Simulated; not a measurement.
CoCl$_{2}$: computed property card

CoCl2:
```
CoCl2
1.0
    1.76736     1.02039     5.78391
   -1.76736     1.02039     5.78391
    0.00000    -2.04077     5.78391
Co Cl
1 2
Direct
  0.00000   0.00000   0.00000
  0.74280   0.74280   0.74280
  0.25720   0.25720   0.25720
```
The run is spin-polarised; directions of the spins, atom by atom: ↑ 0 0.

Space group R-3m (No. 166); conventional cell a = 3.535 Å, b = 3.535 Å, c = 17.352 Å, α = 90.00°, β = 90.00°, γ = 120.00°.

Method: DFT-r²SCAN+D4 with PAW potentials. Structure relaxed to zero pressure with the same functional. Other levels are named where they apply.

Cell and energy:

```yaml
volume_per_atom: 20.86 Å³
density: 3.44 g/cm³
Formation energy from the elements (no fitted shifts): -0.94 eV/atom
```

Electronic structure:

```yaml
band_gap: 1.53 eV (indirect)
valence_band_maximum: at F
conduction_band_minimum: off the standard path, at k = (-0.104, 0.260, -0.438) in fractions of the reciprocal vectors
smallest_direct_gap_on_the_standard_path: 1.59 eV
```

Magnetism:

```yaml
magnetic_order: ferromagnetic
net_moment: 1.00 μB per atom
```

Mechanics:

```yaml
Bulk modulus (Birch–Murnaghan fit): 19.8 GPa
Pressure derivative B′: 12.0
```

Charges:

```yaml
bader_charges: Co +1.22, Cl -0.61 e
```

Measured values beside these (the calculation is for a static lattice, so differences also hold thermal and zero-point effects unless the basis says static lattice):

| quantity | measured | r²SCAN+D4 | basis and source |
|---|---|---|---|
| ΔH_f (eV/atom) | -1.08 | -0.94 | room temperature; 298 K; as given in Amanda Wang, Ryan Kingsbury, Matthew McDermott et al., Scientific Reports (2021), doi:10.1038/s41598-021-94550-5 |

The first step of the workflow began from a Materials Project structure, measured or hypothetical; the Crystallography Open Database files this formula in space group No. 166, but the cells were not matched. Its standing as an ambient phase is unchecked. The r²SCAN+D4 relaxation kept the symmetry of its start; whether a distortion lowers the energy is not shown. Spin order of the final state: ferromagnetic, chosen from 4 collinear starts compared on coarse meshes (ties went to the first, and starts can fall back to one state), not a proven ground state. Other orbital occupations within this spin state were not tried. No Hubbard U is applied. The references are the lowest solids computed at this level, not always the standard phases (solids in place of the gases).

Potentials: the earlier of the program's two PAW sets. The files were generated under PBE; for other functionals the program regenerates the frozen cores, and for LDA and PBEsol the local potential too.
